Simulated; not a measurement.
# AlNH+ (triplet): trial inputs and their diagnosis

4 inputs are run for AlNH+ (triplet) as typed; the log has to tell whether the result can be used and what must change.

The runs use an electronic-structure code, Gaussian basis; the settings change from run to run.

32 further runs of the same task are left out: 8 for a known fault of the program, 7 that didn't finish, 17 set aside as unsound or not needed.

## 1. The system

The geometry is a PBE0/def2-TZVP stationary point (not a proven minimum) of the parent state, kept for this charge and spin.

3 atoms, charge 1, spin multiplicity 3.

Atoms are counted from 1 here; the program's logs count them from 0.

Bond lengths: Al1–N2 1.919 Å, Al1–H3 1.612 Å. Angles: N2–Al1–H3 112.5°.

## 2. Attempt 1

in.yaml

```yaml
crystal:
  periodic: [false, false, false]
  atoms:
    - {symbol: Al, position_ang: [0.000000, -0.104664, 0.617425]}
    - {symbol: N, position_ang: [0.000000, 0.107524, -1.289743]}
    - {symbol: H, position_ang: [0.000000, 1.307572, 1.394905]}
basis:
  gaussian: {orbitals: def2-SVP, point_charges: [{charge: -1.00, position_ang: [2.862, -0.490, -0.901]}]}
total_charge: 1
magnetization: {spin_polarized: false, initial_magnetization: 2}
correlation: {active_space: {window: {electrons: 4, orbitals: 4}, states: [{multiplicity: 3, weights: [1, 1, 1, 1, 1, 1, 1, 1, 1, 1, 1, 1, 1, 1, 1, 1, 1, 1, 1, 1, 1, 1, 1, 1, 1, 1, 1, 1, 1, 1]}]}}
```

Command:

```sh
$ dft run in.yaml --threads 1 --pin off --events-out ev --progress --plain --max-ram 2393MiB
```

The log of the run:

```text
Functional definition: HF
  name "HF"
  cite "Fock, Z. Phys. 61, 126 (1930) doi:10.1007/BF01340294"
  parent pbe
  exchange = exact_x
  correlation = 0
617 factors; integrals over basis functions are off by at most 1.6e-7 eV
mean field evaluation 1: about -8064.2847 eV, gradient 3.5e1 eV
mean field evaluation 2: about -8064.2872 eV, gradient 3.5e1 eV
mean field evaluation 4: about -8069.6319 eV, gradient 1.3e1 eV
mean field evaluation 8: about -8070.5894 eV, gradient 1.3e0 eV
mean field evaluation 16: about -8067.9402 eV, gradient 3.1e0 eV
mean field evaluation 32: about -8070.6003 eV, gradient 4.0e-1 eV
mean field -8070.61128682 eV, -296.5894943339 hartree, gradient 4.6e-6 eV, S^2 2.000000; 1 other end points of the search recorded, 0 dependent functions left out
reference -8070.61128682 eV, -296.5894943339 hartree; 11, 9 occupied and 26, 28 virtual orbitals, 617 factors
Error: 30 states are sought, and the space of determinants holds 15 states of this symmetry and spin
```

Run time: 0.33 s. Hardware: 1 thread of Arm Neoverse V1, shared host.

**Diagnosis.** The run stopped with an error. The list of states asked for (weights, spin or count) can't be met. Cure: mend what the message names.

## 3. Attempt 2

in.yaml

```yaml
crystal:
  periodic: [false, false, false]
  atoms:
    - {symbol: Al, position_ang: [0.000000, -0.104664, 0.617425]}
    - {symbol: N, position_ang: [0.000000, 0.107524, -1.289743]}
    - {symbol: H, position_ang: [0.000000, 1.307572, 1.394905]}
basis:
  gaussian: {orbitals: cc-pVDZ}
total_charge: 1
magnetization: {spin_polarized: false, initial_magnetization: 2}
correlation: {method: CCSDT(Q), electrons: outside_noble_gas}
scf: {lower_state_search: full}
output: {forces: true}
```

Same command.

The log of the run:

```text
Error: YAML parse error: error: line 11 column 23: unknown variant `CCSDT(Q)`, expected one of mp2, rpa, ccsd, ccsd_t, bccd, bccd_t, ccsdt, ccsdt_q, ccsdt_q_b, ccsdtq, fci, sc_nevpt2, fic_nevpt4_sd, fic_mrcisd_q, fic_mrcisd_q_relaxed
  --> <input>:11:23
   |
 9 | total_charge: 1
10 | magnetization: {spin_polarized: false, initial_magnetization: 2}
11 | correlation: {method: CCSDT(Q), electrons: outside_noble_gas}
   |                       ^ unknown variant `CCSDT(Q)`, expected one of mp2, rpa, ccsd, ccsd_t, bccd, bccd_t, ccsdt, ccsdt_q, ccsdt_q_b, ccsdtq, fci, sc_nevpt2, fic_nevpt4_sd, fic_mrcisd_q, fic_mrcisd_q_relaxed
12 | scf: {lower_state_search: full}
13 | output: {forces: true}
   |
```

Run time: 0.03 s. Hardware: 1 thread of Arm Neoverse V1, shared host.

**Diagnosis.** The run was refused. The method's name isn't one that the program knows. Cure: name one from the list in the message.

## 4. Attempt 3

in.yaml

```yaml
crystal:
  periodic: [false, false, false]
  atoms:
    - {symbol: Al, position_ang: [0.000000, -0.104664, 0.617425]}
    - {symbol: N, position_ang: [0.000000, 0.107524, -1.289743]}
    - {symbol: H, position_ang: [0.000000, 1.307572, 1.394905]}
basis:
  gaussian: {orbitals: cc-pVDZ, point_charges: [{charge: 0.50, position_ang: [3.921, 0.047, 0.556]}]}
total_charge: 1
magnetization: {spin_polarized: false, initial_magnetization: 2}
correlation: {method: fic_mrcisd_q_relaxed, electrons: outside_noble_gas, active_space: {window: {electrons: 4, orbitals: 6}, states: [{multiplicity: 3, weights: [1, 0.5, 1, 1]}, {multiplicity: 5, weights: [1]}]}}
```

The command is unchanged.

The log of the run:

```text
Functional definition: HF
  name "HF"
  cite "Fock, Z. Phys. 61, 126 (1930) doi:10.1007/BF01340294"
  parent pbe
  exchange = exact_x
  correlation = 0
671 factors; integrals over basis functions are off by at most 2.0e-7 eV
mean field evaluation 1: about -8058.2611 eV, gradient 4.1e1 eV
mean field evaluation 2: about -8058.2635 eV, gradient 4.1e1 eV
mean field evaluation 4: about -8066.1545 eV, gradient 1.3e1 eV
mean field evaluation 8: about -8067.6376 eV, gradient 1.7e0 eV
mean field evaluation 16: about -8067.6834 eV, gradient 2.1e-6 eV
mean field evaluation 32: about -8067.6805 eV, gradient 3.3e-1 eV
mean field -8067.68338122 eV, -296.4818957877 hartree, gradient 2.1e-6 eV, S^2 2.000000; 5 other end points of the search recorded, 0 dependent functions left out
[... 1 line left out ...]
state -8068.91786230 eV, -296.5272621306 hartree
state -8067.02763646 eV, -296.4577976123 hartree
state -8066.95788601 eV, -296.4552343306 hartree
state -8065.27365027 eV, -296.3933398085 hartree
contracted CI cycle   1: correlation -0.00000000 eV, -0.0000000000 hartree, residual 1.65e1 eV
contracted CI cycle   2: correlation -3.58854506 eV, -0.1318765987 hartree, residual 2.89e0 eV
contracted CI cycle   3: correlation -3.72818308 eV, -0.1370082011 hartree, residual 1.41e0 eV
contracted CI cycle   4: correlation -3.76428469 eV, -0.1383349109 hartree, residual 5.99e-1 eV
contracted CI cycle   5: correlation -3.77252042 eV, -0.1386375682 hartree, residual 3.09e-1 eV
contracted CI cycle   6: correlation -3.77444471 eV, -0.1387082848 hartree, residual 1.68e-1 eV
contracted CI cycle   7: correlation -3.77507144 eV, -0.1387313166 hartree, residual 8.48e-2 eV
contracted CI cycle   8: correlation -3.77521950 eV, -0.1387367577 hartree, residual 4.32e-2 eV
contracted CI cycle   9: correlation -3.77525720 eV, -0.1387381431 hartree, residual 2.24e-2 eV
contracted CI cycle  10: correlation -3.77526856 eV, -0.1387385607 hartree, residual 1.16e-2 eV
contracted CI cycle  11: correlation -3.77527149 eV, -0.1387386684 hartree, residual 5.46e-3 eV
contracted CI cycle  12: correlation -3.77527213 eV, -0.1387386917 hartree, residual 2.58e-3 eV
contracted CI cycle  13: correlation -3.77527226 eV, -0.1387386966 hartree, residual 1.25e-3 eV
state -8068.91786230 eV, -296.5272621306 hartree; corrected -8072.96629336 eV, -296.6760392278 hartree
contracted CI cycle   1: correlation 0.00000000 eV, 0.0000000000 hartree, residual 1.68e1 eV
contracted CI cycle   2: correlation -3.80695959 eV, -0.1399031844 hartree, residual 3.19e0 eV
contracted CI cycle   3: correlation -3.99743761 eV, -0.1469031227 hartree, residual 1.45e0 eV
contracted CI cycle   4: correlation -4.03909279 eV, -0.1484339223 hartree, residual 7.81e-1 eV
contracted CI cycle   5: correlation -4.05219345 eV, -0.1489153625 hartree, residual 3.79e-1 eV
contracted CI cycle   6: correlation -4.05569249 eV, -0.1490439498 hartree, residual 2.14e-1 eV
contracted CI cycle   7: correlation -4.05680622 eV, -0.1490848786 hartree, residual 1.35e-1 eV
contracted CI cycle   8: correlation -4.05735969 eV, -0.1491052185 hartree, residual 1.03e-1 eV
contracted CI cycle   9: correlation -4.05782965 eV, -0.1491224891 hartree, residual 1.22e-1 eV
contracted CI cycle  10: correlation -4.05844642 eV, -0.1491451552 hartree, residual 1.35e-1 eV
contracted CI cycle  11: correlation -4.05917701 eV, -0.1491720037 hartree, residual 1.30e-1 eV
contracted CI cycle  12: correlation -4.05968283 eV, -0.1491905923 hartree, residual 9.43e-2 eV
contracted CI cycle  13: correlation -4.05989470 eV, -0.1491983784 hartree, residual 5.09e-2 eV
contracted CI cycle  14: correlation -4.05995069 eV, -0.1492004360 hartree, residual 2.48e-2 eV
contracted CI cycle  15: correlation -4.05996529 eV, -0.1492009724 hartree, residual 1.50e-2 eV
contracted CI cycle  16: correlation -4.05997023 eV, -0.1492011540 hartree, residual 8.28e-3 eV
contracted CI cycle  17: correlation -4.05997211 eV, -0.1492012231 hartree, residual 5.81e-3 eV
[... 298 lines left out ...]
contracted CI cycle 265: correlation -3.67314476 eV, -0.1349855801 hartree, residual 2.71e0 eV
contracted CI cycle 266: correlation -3.79224456 eV, -0.1393624171 hartree, residual 1.15e0 eV
contracted CI cycle 267: correlation -3.82971217 eV, -0.1407393263 hartree, residual 1.00e0 eV
contracted CI cycle 268: correlation -3.97630141 eV, -0.1461263816 hartree, residual 3.01e0 eV
contracted CI cycle 269: correlation -3.73082337 eV, -0.1371052298 hartree, residual 1.65e0 eV
contracted CI cycle 270: correlation -3.78087164 eV, -0.1389444701 hartree, residual 1.01e0 eV
contracted CI cycle 271: correlation -3.82344525 eV, -0.1405090212 hartree, residual 7.78e-1 eV
contracted CI cycle 272: correlation -3.86117852 eV, -0.1418956935 hartree, residual 1.14e0 eV
contracted CI cycle 273: correlation -4.03866622 eV, -0.1484182460 hartree, residual 3.57e0 eV
contracted CI cycle 274: correlation -3.79252636 eV, -0.1393727732 hartree, residual 9.32e-1 eV
contracted CI cycle 275: correlation -3.81005244 eV, -0.1400168446 hartree, residual 4.18e-1 eV
contracted CI cycle 276: correlation -3.83460843 eV, -0.1409192608 hartree, residual 1.31e0 eV
contracted CI cycle 277: correlation -3.74142006 eV, -0.1374946511 hartree, residual 1.67e0 eV
contracted CI cycle 278: correlation -3.78525023 eV, -0.1391053804 hartree, residual 6.60e-1 eV
contracted CI cycle 279: correlation -3.80393577 eV, -0.1397920610 hartree, residual 6.32e-1 eV
contracted CI cycle 280: correlation -3.82898154 eV, -0.1407124762 hartree, residual 9.28e-1 eV
contracted CI cycle 281: correlation -4.00060862 eV, -0.1470196551 hartree, residual 2.92e0 eV
contracted CI cycle 282: correlation -3.77810216 eV, -0.1388426935 hartree, residual 8.29e-1 eV
contracted CI cycle 283: correlation -3.79022690 eV, -0.1392882696 hartree, residual 3.87e-1 eV
contracted CI cycle 284: correlation -3.80441946 eV, -0.1398098366 hartree, residual 9.16e-1 eV
contracted CI cycle 285: correlation 5.62847133 eV, 0.2068425064 hartree, residual 2.53e1 eV
contracted CI cycle 286: correlation -3.83265437 eV, -0.1408474504 hartree, residual 8.92e-1 eV
contracted CI cycle 287: correlation -3.76373369 eV, -0.1383146618 hartree, residual 1.57e0 eV
contracted CI cycle 288: correlation -3.78872144 eV, -0.1392329448 hartree, residual 3.38e-1 eV
contracted CI cycle 289: correlation -3.79161690 eV, -0.1393393509 hartree, residual 2.80e-1 eV
contracted CI cycle 290: correlation -3.79380777 eV, -0.1394198639 hartree, residual 3.26e-1 eV
contracted CI cycle 291: correlation -3.80398982 eV, -0.1397940473 hartree, residual 8.80e-1 eV
contracted CI cycle 292: correlation -3.99257725 eV, -0.1467245077 hartree, residual 1.96e0 eV
contracted CI cycle 293: correlation -3.77323904 eV, -0.1386639772 hartree, residual 7.41e-1 eV
contracted CI cycle 294: correlation -3.78240431 eV, -0.1390007944 hartree, residual 2.98e-1 eV
contracted CI cycle 295: correlation -3.78508829 eV, -0.1390994289 hartree, residual 2.85e-1 eV
contracted CI cycle 296: correlation 3.04931263 eV, 0.1120601723 hartree, residual 2.19e1 eV
contracted CI cycle 297: correlation 2.64021622 eV, 0.0970261566 hartree, residual 2.14e1 eV
contracted CI cycle 298: correlation 2.62477678 eV, 0.0964587677 hartree, residual 2.14e1 eV
contracted CI cycle 299: correlation 2.61583077 eV, 0.0961300079 hartree, residual 2.14e1 eV
contracted CI cycle 300: correlation 2.60238207 eV, 0.0956357771 hartree, residual 2.13e1 eV
state -8065.27365027 eV, -296.3933398085 hartree; corrected -8062.60954448 eV, -296.2954357264 hartree
state -8067.34732863 eV, -296.4695460828 hartree
contracted CI cycle   1: correlation 0.00000000 eV, 0.0000000000 hartree, residual 1.60e1 eV
contracted CI cycle   2: correlation -3.51433194 eV, -0.1291493167 hartree, residual 2.38e0 eV
contracted CI cycle   3: correlation -3.63569640 eV, -0.1336093784 hartree, residual 9.86e-1 eV
contracted CI cycle   4: correlation -3.65946812 eV, -0.1344829730 hartree, residual 5.04e-1 eV
contracted CI cycle   5: correlation -3.66569188 eV, -0.1347116921 hartree, residual 2.18e-1 eV
contracted CI cycle   6: correlation -3.66683108 eV, -0.1347535566 hartree, residual 9.88e-2 eV
contracted CI cycle   7: correlation -3.66702876 eV, -0.1347608212 hartree, residual 3.91e-2 eV
contracted CI cycle   8: correlation -3.66706549 eV, -0.1347621712 hartree, residual 1.62e-2 eV
contracted CI cycle   9: correlation -3.66707103 eV, -0.1347623746 hartree, residual 5.85e-3 eV
contracted CI cycle  10: correlation -3.66707184 eV, -0.1347624047 hartree, residual 2.66e-3 eV
contracted CI cycle  11: correlation -3.66707199 eV, -0.1347624101 hartree, residual 1.05e-3 eV
state -8067.34732863 eV, -296.4695460828 hartree; corrected -8071.32572661 eV, -296.6157495118 hartree
WARN: the results are in doubt because the states' residual is 2.1e1 eV, above 1.4e-3 eV
Total energy: -8069.77411003 eV, -296.5587286543 hartree
In doubt: the states' residual is 2.1e1 eV, above 1.4e-3 eV
```

It took 16 s on 1 thread of Arm Neoverse V1, shared host.

Diagnosis: The run did not converge.

## 5. Attempt 4

in.yaml

```yaml
crystal:
  periodic: [false, false, false]
  atoms:
    - {symbol: Al, position_ang: [0.000000, -0.104664, 0.617425]}
    - {symbol: N, position_ang: [0.000000, 0.107524, -1.289743]}
    - {symbol: H, position_ang: [0.000000, 1.307572, 1.394905]}
basis:
  gaussian: {orbitals: def2-TZVPP}
total_charge: 1
magnetization: {spin_polarized: false, initial_magnetization: 2}
correlation: {method: ccsdtq, electrons: all}
scf: {lower_state_search: light}
```

Launched as before.

The log of the run:

```text
Functional definition: HF
  name "HF"
  cite "Fock, Z. Phys. 61, 126 (1930) doi:10.1007/BF01340294"
  parent pbe
  exchange = exact_x
  correlation = 0
1039 factors; integrals over basis functions are off by at most 1.4e-7 eV
mean field evaluation 1: about -8058.7832 eV, gradient 4.8e1 eV
mean field evaluation 2: about -8058.7841 eV, gradient 4.8e1 eV
mean field evaluation 4: about -8068.1189 eV, gradient 1.6e1 eV
mean field evaluation 8: about -8070.1366 eV, gradient 1.9e0 eV
mean field evaluation 16: about -8070.2107 eV, gradient 2.1e-2 eV
mean field evaluation 32: about -8070.2096 eV, gradient 1.4e-1 eV
mean field evaluation 64: about -8070.2012 eV, gradient 6.5e-1 eV
mean field evaluation 96: about -8061.9255 eV, gradient 1.1e1 eV
mean field evaluation 128: about -8068.6138 eV, gradient 9.2e-1 eV
mean field evaluation 160: about -8067.0025 eV, gradient 1.3e-1 eV
mean field evaluation 192: about -8070.1210 eV, gradient 1.0e0 eV
mean field evaluation 224: about -8066.8663 eV, gradient 1.2e0 eV
mean field evaluation 256: about -8063.9603 eV, gradient 1.5e0 eV
mean field evaluation 288: about -8063.2590 eV, gradient 1.1e1 eV
mean field evaluation 320: about -8061.4357 eV, gradient 6.9e0 eV
mean field evaluation 352: about -8063.7906 eV, gradient 1.9e1 eV
mean field evaluation 384: about -8062.8917 eV, gradient 3.1e-3 eV
mean field evaluation 416: about -8054.2744 eV, gradient 3.4e1 eV
mean field evaluation 448: about -8067.6451 eV, gradient 6.8e0 eV
mean field evaluation 480: about -8062.9099 eV, gradient 4.2e-2 eV
mean field evaluation 512: about -8068.5124 eV, gradient 2.5e0 eV
mean field evaluation 544: about -8066.1723 eV, gradient 1.2e1 eV
mean field -8070.21066015 eV, -296.5747715754 hartree, gradient 1.4e-6 eV, S^2 2.000000; 10 other end points of the search recorded, 0 dependent functions left out
mean field evaluation 576: about -8060.2734 eV, gradient 3.8e1 eV
mean field evaluation 608: about -8070.7630 eV, gradient 3.1e-1 eV
mean field evaluation 640: about -8070.7587 eV, gradient 2.4e-1 eV
mean field evaluation 672: about -8068.5214 eV, gradient 4.5e0 eV
mean field evaluation 704: about -8070.0274 eV, gradient 6.6e-1 eV
determinant -8070.21066015 eV, -296.5747715754 hartree, with singles and doubles -8080.82723529 eV, -296.9649235154 hartree
determinant -8068.62942694 eV, -296.5166623265 hartree, with singles and doubles -8079.26652766 eV, -296.9075685679 hartree
determinant -8068.53638835 eV, -296.5132432215 hartree, with singles and doubles -8079.21276898 eV, -296.9055929730 hartree
determinant -8067.00431614 eV, -296.4569406063 hartree, with singles and doubles -8076.94605692 eV, -296.8222928412 hartree
determinant -8069.55156238 eV, -296.5505501790 hartree, with singles and doubles -8080.82092534 eV, -296.9646916292 hartree
determinant -8069.55156238 eV, -296.5505501790 hartree, with singles and doubles -8080.77343388 eV, -296.9629463500 hartree
determinant -8070.21066015 eV, -296.5747715754 hartree, with singles and doubles -8080.78109156 eV, -296.9632277645 hartree
unrestricted determinant -8070.76774793 eV, -296.5952441737 hartree, S^2 2.6544
reference -8070.21066015 eV, -296.5747715754 hartree; 11, 9 occupied and 76, 78 virtual orbitals, 1039 factors
Error: with its amplitudes the run needs 641.43 GiB of memory by its plan, which may be too low or too high, and 2.33 GiB are given
refused for memory
```

Run time: 62 s. Hardware: 1 thread of Arm Neoverse V1, shared host; peak memory 0.69 GiB.

**Diagnosis.** The run was refused for memory. The method is too large for the memory allowed. Cure: freeze cores, shrink the basis or take a lower level.

## 6. How the runs ended

| attempt | level | ended | cause | time |
| --- | --- | --- | --- | --- |
| 1 | CASSCF(4,4)/def2-SVP | stopped by an error | the list of states asked for (weights, spin or count) can't be met | 0.33 s |
| 2 | 'CCSDT(Q)'/cc-pVDZ | refused | the method's name isn't one that the program knows | 0.03 s |
| 3 | MRCISD+Q(relaxed)(4,6)/cc-pVDZ | not converged | see the log | 16 s |
| 4 | CCSDTQ on ROHF/def2-TZVPP | out of memory | the method is too large for the memory allowed | 62 s |

1 stopped by an error, 1 refused, 1 not converged, 1 out of memory.
